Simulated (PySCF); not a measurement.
# CH2F2 (difluoromethane) at BHLYP/aug-cc-pVDZ

Aim: the energy change on altering one bond length of CH2F2 (difluoromethane) at BHLYP/aug-cc-pVDZ, from 2 runs. The job is set up through a Python script.

Program for the calculation: PySCF 2.14.0.

4 further runs of the same task are left out: 4 set aside as unsound or not needed. Runs told in other sessions of the task aren't counted.

**The experiment to reproduce.**

From NIST CCCBDB, for the gas: dipole moment 1.97 D.

How close the calculation comes is told below.

## Step 1: The structure to begin with

The species is CH2F2 (5 atoms), meant as a singlet with charge 0. As SMILES, `FCF`. The coordinates come from a PBE0-D4/def2-TZVP relaxation.

Bond lengths: F1–C2 1.351 Å, C2–F3 1.351 Å, C2–H4 1.093 Å, C2–H5 1.094 Å. Angles: F1–C2–F3 108.6°, F1–C2–H4 108.8°, F1–C2–H5 108.8°, F3–C2–H4 108.8°, F3–C2–H5 108.8°, H4–C2–H5 113.0°.

## Step 2: A single-point energy at BHLYP/aug-cc-pVDZ

calc.py

```python
# FCF
from pyscf import gto, dft

system = gto.M(
    atom=[
    ('F', (-1.073300, 0.191200, 0.698300)),
    ('C', (0.010100, -0.016900, -0.082300)),
    ('F', (1.090500, -0.179200, 0.713200)),
    ('H', (-0.142700, -0.932900, -0.659500)),
    ('H', (0.165300, 0.864200, -0.711100)),
],
    verbose=4,
    charge=0,
    basis='aug-cc-pvdz',
    max_memory=1860,
)

mf = dft.RKS(system)
mf.xc = 'bhandhlyp'
mf.grids.level = 5
mf.conv_tol = 1e-10
mf.kernel()
if not mf.converged:
    mf = mf.newton().run(mf.mo_coeff, mf.mo_occ)

energy = mf.e_tot
print('E = %.10f Eh' % energy)
```

On the command line:

```
$ OMP_NUM_THREADS=1 python calc.py
```

Output:

```text
PySCF version 2.14.0

[... 71 lines left out ...]
converged SCF energy = -238.918481077571
E = -238.9184810776 Eh
```

Run time: 4.5 s. Hardware: 1 thread of AMD EPYC 9R45 (Zen 5), shared host; peak memory 0.42 GiB.

## Step 3: The distorted shape at the same level

mol.xyz

```xyz
5

F     -1.259544    -0.866143     1.452876
C     -0.176144    -1.074243     0.672276
F      0.904256    -1.236543     1.467776
H     -0.328944    -1.990243     0.095076
H      0.165300     0.864200    -0.711100
```

calc.py

```python
from pyscf import gto, dft

system = gto.M(
    atom='mol.xyz',
    max_memory=1860,
    verbose=3,
    basis='aug-cc-pvdz',
)

calc0 = dft.RKS(system, xc='bhandhlyp')
calc0.grids.level = 5
calc0.conv_tol = 1e-10
calc0.kernel()
if not calc0.converged:
    calc0 = calc0.newton().run(calc0.mo_coeff, calc0.mo_occ)

energy = calc0.e_tot
print(f'total energy: {energy:.8f} hartree')
```

On the command line:

```
$ OMP_NUM_THREADS=1 python calc.py
```

Output:

```text
converged SCF energy = -238.726043968766
total energy: -238.72604397 hartree
```

Wall time 4.5 s (1 thread of AMD EPYC 9R45 (Zen 5), shared host); peak memory 0.42 GiB.

## Step 4: Summary of results

At BHLYP/aug-cc-pVDZ:

| quantity | value |
| --- | --- |
| first shape: total energy | -238.91848 Eh |
| first shape: dipole moment | 2.05 D |
| first shape: HOMO energy | -11.77 eV |
| first shape: LUMO energy | 0.22 eV |
| first shape: HOMO–LUMO gap | 11.99 eV |
| distorted shape: total energy | -238.72604 Eh |
| distorted shape: dipole moment | 1.56 D |
| distorted shape: HOMO energy | -8.61 eV |
| distorted shape: LUMO energy | -2.95 eV |
| distorted shape: HOMO–LUMO gap | 5.66 eV |
| energy change with the C2–H5 bond stretched from 1.094 to 2.406 Å | 5.236 eV |

**Reading.** With the C2–H5 bond stretched from 1.094 to 2.406 Å the energy rises by 5.24 eV (505 kJ/mol). The first shape isn't relaxed at this level, so the change isn't measured from a minimum. A restricted reference can't describe the breaking bond well at this length. Mulliken charges (first shape) run from -0.42 on F1 to +1.38 on C2; in a basis this large or diffuse they mean little. The measured dipole moment is 1.97 D (NIST CCCBDB); the computed value is 0.08 D (4 %) too high. Mulliken charges (distorted shape) run from -0.36 on F1 to +0.93 on C2; in a basis this large or diffuse they mean little.
